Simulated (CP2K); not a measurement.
# PF3 (phosphorus trifluoride) at HF/3-21G, part 2 of 2

CP2K 2026.2.

**3. The doublet anion**

molecule.xyz reads:

```xyz
4

F      0.834400    -0.663200     0.874500
P     -0.297500     0.314600     0.392300
F     -1.061900    -0.696500    -0.536900
F      0.525000     1.045200    -0.730000
```

mol.inp reads:

```
&global
    project mol
    run_type ENERGY
    print_level MEDIUM
&end global
&force_eval
    method QUICKSTEP
    &dft
        basis_set_file_name ./3_21g.basis
        potential_file_name POTENTIAL
        charge -1
        multiplicity 2
        lsd T
        &qs
            method GAPW
            eps_default 1.0E-10
        &end qs
        &mgrid
            cutoff 280
            rel_cutoff 50
            ngrids 4
        &end mgrid
        &poisson
            periodic NONE
            poisson_solver WAVELET
        &end poisson
        &scf
            scf_guess ATOMIC
            eps_scf 1.0E-06
            max_scf 40
            &ot
                minimizer DIIS
                preconditioner FULL_ALL
            &end ot
            &outer_scf
                eps_scf 1.0E-06
                max_scf 10
            &end outer_scf
        &end scf
        &xc
            &xc_functional NONE
            &end xc_functional
            &hf
                fraction 1
                &screening
                    eps_schwarz 1.0E-10
                &end screening
                &memory
                    max_memory 1050
                &end memory
            &end hf
        &end xc
        &print
            &moments
                periodic F
                reference COM
                max_moment 1
            &end moments
            &mo_cubes
                nlumo 5
                nhomo -1
                write_cube F
            &end mo_cubes
            &lowdin ON
            &end lowdin
            &hirshfeld OFF
            &end hirshfeld
        &end print
    &end dft
    &subsys
        &cell
            abc 11.9 11.9 11.9
            periodic NONE
        &end cell
        &topology
            coord_file_name molecule.xyz
            coord_file_format XYZ
            &center_coordinates
            &end center_coordinates
        &end topology
        &kind F
            basis_set 3-21G
            potential ALL
            lebedev_grid 194
            radial_grid 100
        &end kind
        &kind P
            basis_set 3-21G
            potential ALL
            lebedev_grid 194
            radial_grid 100
        &end kind
    &end subsys
&end force_eval
```

Run with:

```bash
OMP_NUM_THREADS=1 cp2k.psmp -i mol.inp > mol.out 2>&1
```

Standard output:

```text
CP2K| version string:                                       CP2K version 2026.2
 CP2K| Input file name                                                   mol.inp

 GLOBAL| Basis set file name                                       ./3_21g.basis
 GLOBAL| Potential file name                                           POTENTIAL
 GLOBAL| Coordinate file name                                       molecule.xyz
 GLOBAL| Method name                                                        CP2K
 GLOBAL| Project name                                                        mol
 GLOBAL| Run type                                                         ENERGY
 GLOBAL| FFT library                                                       FFTW3
 GLOBAL| Diagonalization library                                       ScaLAPACK
 GLOBAL| Global print level                                               MEDIUM
 GLOBAL| Total number of message passing processes                             1
 GLOBAL| Number of threads for this process                                    1
 GLOBAL| CPU model name                                                  UNKNOWN

 CELL| Volume [angstrom^3]:                                          1685.159000
 CELL| Vector a [angstrom]:      11.900     0.000     0.000   |a| =    11.900000
 CELL| Vector b [angstrom]:       0.000    11.900     0.000   |b| =    11.900000
 CELL| Vector c [angstrom]:       0.000     0.000    11.900   |c| =    11.900000
 CELL| Angle (b,c), alpha [degree]:                                    90.000000
 CELL| Angle (a,c), beta  [degree]:                                    90.000000
 CELL| Angle (a,b), gamma [degree]:                                    90.000000
 CELL| Numerically orthorhombic:                                             YES
 CELL| Periodicity                                                          NONE

 GENERATE|  Preliminary Number of Bonds generated:                             0
 GENERATE|  Achieved consistency in connectivity generation.

 DFT| Spin unrestricted (spin-polarized) Kohn-Sham calculation               UKS
 DFT| Multiplicity                                                             2
 DFT| Number of spin states                                                    2
 DFT| Charge                                                                  -1
 DFT| Self-interaction correction (SIC)                                       NO
 DFT| Cutoffs: density                                              1.000000E-10
 DFT|          gradient                                             1.000000E-10
 DFT|          tau                                                  1.000000E-10
 DFT|          cutoff_smoothing_range                               0.000000E+00
 DFT| XC density smoothing                                                  NONE
 DFT| XC derivatives                                                          PW

 FUNCTIONAL| NO EXCHANGE-CORRELATION FUNCTIONAL USED.

 QS| Method:                                                                GAPW
 QS| Density plane wave grid type                        NON-SPHERICAL FULLSPACE
 QS| Number of grid levels:                                                    4
 QS| Density cutoff [a.u.]:                                                140.0
 QS| Multi grid cutoff [a.u.]: 1) grid level                               140.0
 QS|                           2) grid level                                46.7
 QS|                           3) grid level                                15.6
 QS|                           4) grid level                                 5.2
 QS| Grid level progression factor:                                          3.0
 QS| Relative density cutoff [a.u.]:                                        25.0
 QS| Interaction thresholds: eps_pgf_orb:                                1.0E-05
 QS|                         eps_filter_matrix:                          0.0E+00
 QS|                         eps_core_charge:                            1.0E-12
 QS|                         eps_rho_gspace:                             1.0E-10
 QS|                         eps_rho_rspace:                             1.0E-10
 QS|                         eps_gvg_rspace:                             1.0E-05
 QS|                         eps_ppl:                                    1.0E-02
 QS|                         eps_ppnl:                                   1.0E-07
 QS| GAPW|      One center basis from orbital basis primitives
 QS| GAPW|                   eps_fit:                                    1.0E-04
 QS| GAPW|                   eps_iso:                                    1.0E-12
 QS| GAPW|                   eps_svd:                                    1.0E-08
 QS| GAPW|                   eps_cpc:                                    1.0E-10
 QS| GAPW|   atom-r-grid: quadrature:                                     GC_LOG
 QS| GAPW|      atom-s-grid:  max l :                                          2
 QS| GAPW|      max_l_rho0 :                                                   2

 ATOMIC KIND INFORMATION

  1. Atomic kind: F                                     Number of atoms:       3

     Orbital Basis Set                                                     3-21G

       Number of orbital shell sets:                                           3
       Number of orbital shells:                                               5
       Number of primitive Cartesian functions:                                6
       Number of Cartesian basis functions:                                    9
[... 172 lines left out ...]
  Step     Update method      Time    Convergence         Total energy    Change
[... 19 lines left out ...]
  Core Hamiltonian energy:                                   -203.58081218353217
  Hartree energy:                                              66.23329239264442
  Exchange-correlation energy:                                  0.00000000000000
  Hartree-Fock Exchange energy:                               -53.41749571399392
[... 4 lines left out ...]
  Total energy:                                              -635.62816057083148
[... 1 line left out ...]
  outer SCF iter =    1 RMS gradient =   0.28E-05 energy =       -635.6281605708
[... 12 lines left out ...]
  Step     Update method      Time    Convergence         Total energy    Change
[... 7 lines left out ...]
  *** SCF run converged in    24 steps ***

  Electronic density on regular grids:        -30.4314072068       12.5685927932
  Core density on regular grids:               42.0000000000        0.0000000000
  Hard and soft densities (Lebedev):          -45.2508041961      -32.6821931305
  Total Rho_soft + Rho1_hard - Rho1_soft      -43.0000182724
  Total charge density (r-space):              -1.0000182724
  Total Rho_soft + Rho0_soft (g-space):        -1.0000185667

  Overlap energy of the core charge distribution:               0.00000010096508
  Self energy of the core charge distribution:               -461.29790893607498
  Core Hamiltonian energy:                                   -203.58066549129643
  Hartree energy:                                              66.23324685905010
  Exchange-correlation energy:                                  0.00000000000000
  Hartree-Fock Exchange energy:                               -53.41760787351829

  GAPW| Exc from hard and soft atomic rho1:                     0.00000000000000
  GAPW| local Eh = 1 center integrals:                         16.43475382420218

  Total energy:                                              -635.62818151667238

  outer SCF iter =    2 RMS gradient =   0.72E-06 energy =       -635.6281815167
  outer SCF loop converged in   2 iterations or   64 steps

  Integrated spin density:                                          1.0000199624
  Integrated absolute spin density:                                 1.0483048831
  Ideal and single determinant S**2 :                    0.750000       0.755141

 !-----------------------------------------------------------------------------!
                     Mulliken Population Analysis

 #  Atom  Element  Kind  Atomic population (alpha,beta) Net charge  Spin moment
       1     F        1         4.809119     4.777094    -0.586212     0.032025
       2     P        2         7.575400     6.658940     0.765660     0.916461
       3     F        1         4.806332     4.786937    -0.593269     0.019396
       4     F        1         4.809148     4.777030    -0.586179     0.032118
 # Total charge and spin       22.000000    21.000000    -1.000000     1.000000

 !-----------------------------------------------------------------------------!

 LOWDIN POPULATION ANALYSIS

 #  Atom  Element  Kind  Atomic population (alpha,beta) Net charge  Spin moment
       1     F        1         4.792619     4.701091    -0.493710     0.091529
       2     P        2         7.670791     6.890108     0.439101     0.780683
       3     F        1         4.743717     4.707759    -0.451477     0.035958
       4     F        1         4.792872     4.701042    -0.493914     0.091831
 # Total charge and spin       22.000000    21.000000    -1.000000     1.000000

 ELECTRIC/MAGNETIC MOMENTS
  Reference Point [Bohr]             11.38229452     10.99536887     11.20821672
  Charges
    Electronic=    -43.00000000    Core=    42.00000000    Total=    -1.00000000
  Dipoles are based on the traditional operator.
  Dipole moment [Debye]
    X=  0.4987922E+00 Y= -0.1675502E+00 Z= -0.2760862E+00  Total=      0.5942141

  Eigenvalues of the occupied subspace spin            1
 ---------------------------------------------
     -79.25514533    -25.89806082    -25.88422692    -25.88332425
      -7.30720739     -5.19830137     -5.19109191     -5.18741808
      -1.39618892     -1.33708142     -1.33539441     -0.62139029
      -0.49267293     -0.47295896     -0.45850837     -0.41712511
      -0.41223806     -0.37279930     -0.37231607     -0.36202231
      -0.19733732      0.13100654
 Fermi Energy [eV] :    3.564869

  Eigenvalues of the occupied subspace spin            2
 ---------------------------------------------
     -79.25080452    -25.89446362    -25.87666368    -25.87575073
      -7.30210241     -5.18877348     -5.18656157     -5.17691216
      -1.38001594     -1.32391674     -1.31310955     -0.60032557
      -0.46714516     -0.45516770     -0.44737342     -0.39455296
      -0.39430431     -0.36671949     -0.36083715     -0.35071527
      -0.14323001
 Fermi Energy [eV] :   -3.897487

  Using OT eigensolver for additional unoccupied orbitals spin            1
  Lowest Eigenvalues of the unoccupied subspace spin            1
 -----------------------------------------------------
 OT| Eigensolver reached convergence in 109 iterations
       0.43370448      0.57731958      0.78598159      0.88963982
       0.89369581

  Using OT eigensolver for additional unoccupied orbitals spin            2
  Lowest Eigenvalues of the unoccupied subspace spin            2
 -----------------------------------------------------
 OT| Eigensolver reached convergence in 109 iterations
       0.45293364      0.48937370      0.60188645      0.80665661
       0.90143793

 HOMO - LUMO gap [eV] :    8.236830
 HOMO - LUMO gap [eV] :   16.222438

 ENERGY| Total FORCE_EVAL ( QS ) energy [hartree]           -635.628181516672385

 MEMORY| Estimated peak process memory [MiB]                                 693

 -------------------------------------------------------------------------------
 ----                             MULTIGRID INFO                            ----
 -------------------------------------------------------------------------------
 count for grid        1:           2172          cutoff [a.u.]          140.00
 count for grid        2:            185          cutoff [a.u.]           46.67
 count for grid        3:            102          cutoff [a.u.]           15.56
 count for grid        4:              8          cutoff [a.u.]            5.19
 total gridlevel count  :           2467

 -------------------------------------------------------------------------------
 -                                                                             -
 -                                T I M I N G                                  -
 -                                                                             -
 -------------------------------------------------------------------------------
 SUBROUTINE                       CALLS  ASD         SELF TIME        TOTAL TIME
                                MAXIMUM       AVERAGE  MAXIMUM  AVERAGE  MAXIMUM
 CP2K                                 1  1.0    0.017    0.017   43.894   43.894
 qs_energies                          1  2.0    0.000    0.000   43.510   43.510
 scf_env_do_scf                       1  3.0    0.000    0.000   42.591   42.591
 scf_env_do_scf_inner_loop           64  4.0    0.004    0.004   41.031   41.031
 qs_ks_update_qs_env                 66  5.0    0.000    0.000   29.772   29.772
 rebuild_ks_matrix                   64  6.0    0.000    0.000   29.769   29.769
 qs_ks_build_kohn_sham_matrix        64  7.0    0.008    0.008   29.768   29.768
 fft_wrap_pw1pw2                   1418  9.3    0.018    0.018   27.041   27.041
 fft_wrap_pw1pw2_140                644 10.0    0.189    0.189   24.914   24.914
 fft3d_s                           1419 11.3   16.156   16.156   16.166   16.166
 pw_poisson_solve                    64  8.0    0.495    0.495   15.709   15.709
 qs_rho_update_rho_low               65  5.0    0.001    0.001   12.361   12.361
 calculate_rho_elec                 130  6.0    0.651    0.651   12.347   12.347
 density_rs2pw                      130  7.0    0.006    0.006   11.398   11.398
 ps_wavelet_solve                    64  9.0    8.191    8.191    8.275    8.275
 -------------------------------------------------------------------------------

 -------------------------------------------------------------------------------
```

Run time: 44 s. Hardware: 1 thread of Arm Neoverse V2, shared host; peak memory 0.73 GiB.

**4. Summary of results**

The summary covers parts 1 to 2.

Level: HF/3-21G.

```
                                         quantity          value
                        singlet PF3: total energy  -635.77519 Eh
                       singlet PF3: dipole moment         2.18 D
                         singlet PF3: HOMO energy      -12.77 eV
                         singlet PF3: LUMO energy        4.42 eV
                       singlet PF3: HOMO–LUMO gap       17.19 eV
                      doublet anion: total energy  -635.62818 Eh
doublet anion: HOMO energy (highest over α and β)        3.56 eV
 doublet anion: LUMO energy (lowest over α and β)       11.80 eV
                              doublet anion: ⟨S²⟩          0.755
vertical electron affinity (to the doublet anion)      -4.000 eV
```

**Reading.** The anion lies 4.00 eV (92 kcal/mol) above the neutral: the electron isn't bound at this level, and such a value depends on the basis. Without diffuse functions anions come out too high. Hartree–Fock misses the correlation that binds many anions. At HF/3-21G: The measured dipole moment is 1.03 D (NIST CCCBDB); the computed value is 1.15 D (112 %) too high. The HOMO (doublet anion) lies at positive energy, 3.56 eV: the electron is unbound at this level or held by a compact basis; values depend on the basis.
